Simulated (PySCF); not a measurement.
CHCl₃, charge -1, doublet, at the geometry of the source list (a state made from the parent by changing its charge; the spin is typed, not shown lowest) (in this run its highest filled SCF level lies above zero, so its values depend strongly on the basis, on diffuse functions most of all); PySCF with WB97X/6-31G*.

The PySCF input:
```python
from pyscf import gto, scf, dft

mol = gto.M(
    atom='''
Cl   -0.80000000    1.48110000   -0.43510000
C     0.00290000    0.00110000    0.11580000
Cl   -0.90250000   -1.42970000   -0.40560000
Cl    1.66890000   -0.06370000   -0.48340000
H     0.03060000    0.01120000    1.20840000
''',
    basis='6-31g*',
    charge=-1,
    spin=1,
    verbose=4,
)

mf = dft.UKS(mol)
mf.xc = 'wb97x'
mf.grids.atom_grid = (99, 590)
mf.grids.prune = None
mf.kernel()
```

Output, abridged:

```
PySCF version 2.14.0

[INPUT] verbose = 4
[INPUT] num. atoms = 5
[INPUT] num. electrons = 59
[INPUT] charge = -1
[INPUT] spin (= nelec alpha-beta = 2S) = 1
[INPUT] symmetry False subgroup None
[INPUT] Mole.unit = angstrom
[INPUT] Symbol           X                Y                Z      unit          X                Y                Z       unit  Magmom
[INPUT]  1 Cl    -0.800000000000   1.481100000000  -0.435100000000 AA   -1.511780899652   2.798873363093  -0.822219836798 Bohr   0.0
[INPUT]  2 C      0.002900000000   0.001100000000   0.115800000000 AA    0.005480205761   0.002078698737   0.218830285225 Bohr   0.0
[INPUT]  3 Cl    -0.902500000000  -1.429700000000  -0.405600000000 AA   -1.705477827420  -2.701741440291  -0.766472916124 Bohr   0.0
[INPUT]  4 Cl     1.668900000000  -0.063700000000  -0.483400000000 AA    3.153763929287  -0.120375554135  -0.913493608615 Bohr   0.0
[INPUT]  5 H      0.030600000000   0.011200000000   1.208400000000 AA    0.057825619412   0.021164932595   2.283545048924 Bohr   0.0

nuclear repulsion = 263.271923455643
number of shells = 32
number of NR pGTOs = 184
number of NR cGTOs = 70
basis = 6-31g*
ecp = {}

******** <class 'pyscf.dft.uks.UKS'> ********
method = UKS
initial guess = minao
damping factor = 0
level_shift factor = 0
DIIS = <class 'pyscf.scf.diis.CDIIS'>
diis_start_cycle = 1
diis_space = 8
diis_damp = 0
SCF conv_tol = 1e-09
SCF conv_tol_grad = None
SCF max_cycles = 50
direct_scf = True
direct_scf_tol = 1e-13
number electrons alpha = 30  beta = 29
XC library pyscf.dft.libxc version 7.1.2
    S. Lehtola, C. Steigemann, M. J. T. Oliveira, and M. A. L. Marques,  SoftwareX 7, 1–5 (2018)
XC functionals = wb97x
    J.-D. Chai and M. Head-Gordon,  J. Chem. Phys. 128, 084106 (2008)
radial grids:
    Treutler-Ahlrichs [JCP 102, 346 (1995); DOI:10.1063/1.469408] (M4) radial grids

becke partition: Becke, JCP 88, 2547 (1988); DOI:10.1063/1.454033
pruning grids: None
grids dens level: 3
symmetrized grids: False
atomic radii adjust function: <function treutler_atomic_radii_adjust>
User specified grid scheme (99, 590)
small_rho_cutoff = 0
Set gradient conv threshold to 3.16228e-05
tot grids = 292056
init E= -1419.62621746366

cycle= 1 E= -1419.08672286762  delta_E= 0.539  |g|= 0.353  |ddm|= 4.24
cycle= 2 E= -1419.11140977913  delta_E= -0.0247  |g|= 0.323  |ddm|= 0.899
cycle= 3 E= -1419.16048124223  delta_E= -0.0491  |g|= 0.0341  |ddm|= 0.675
cycle= 4 E= -1419.16118996798  delta_E= -0.000709  |g|= 0.0101  |ddm|= 0.117
cycle= 5 E= -1419.16128953659  delta_E= -9.96e-05  |g|= 0.00224  |ddm|= 0.0569
cycle= 6 E= -1419.16130163741  delta_E= -1.21e-05  |g|= 0.001  |ddm|= 0.0266
cycle= 7 E= -1419.16130472977  delta_E= -3.09e-06  |g|= 0.000357  |ddm|= 0.0186
cycle= 8 E= -1419.1613053007  delta_E= -5.71e-07  |g|= 0.000135  |ddm|= 0.0107
cycle= 9 E= -1419.1613053715  delta_E= -7.08e-08  |g|= 5.28e-05  |ddm|= 0.00388
cycle= 10 E= -1419.16130538345  delta_E= -1.19e-08  |g|= 1.7e-05  |ddm|= 0.00178
cycle= 11 E= -1419.16130538458  delta_E= -1.13e-09  |g|= 6.56e-06  |ddm|= 0.000512
cycle= 12 E= -1419.16130538469  delta_E= -1.01e-10  |g|= 2.61e-06  |ddm|= 0.000142
Extra cycle  E= -1419.16130538469  delta_E= -7.5e-12  |g|= 1.74e-06  |ddm|= 1.88e-05
converged SCF energy = -1419.16130538469  <S^2> = 0.75311752  2S+1 = 2.0031151
```
